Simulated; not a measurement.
### Question
SnO₂ (rutile, space group No. 136) is relaxed with plane-wave PAW PBE. What lattice parameters of the conventional cell result?

### Answer
a = 4.828 Å, c = 3.238 Å.

These are the values of the symmetrised cell.

### Question
Give the free coordinates with the occupied sites.

### Answer
In one choice of origin and axes:

| atom | site | symmetry | x | y | z |
|---|---|---|---|---|---|
| Sn | 2a | m.mm | 0.0000 | 0.0000 | 0.0000 |
| O | 4f | m.2m | 0.3066 | 0.3066 | 0.0000 |

### Question
Is it a metal or does it have a gap at this level?

### Answer
A gap of 0.68 eV, direct.

Measured, for comparison: a (Å) 4.737 [room temperature; as given in Zenji Hiroi, Progress in Solid State Chemistry (2015), arXiv:1503.02262] against 4.828; c (Å) 3.186 [room temperature; as given in Zenji Hiroi, Progress in Solid State Chemistry (2015), arXiv:1503.02262] against 3.238. The calculation is for a static lattice.

Space group P4_2/mnm (rutile). Symmetry was held in the PBE relaxation. Scalar-relativistic: spin–orbit coupling is off unless named, which matters more the heavier the elements.

Potentials: the later of the program's two PAW sets.
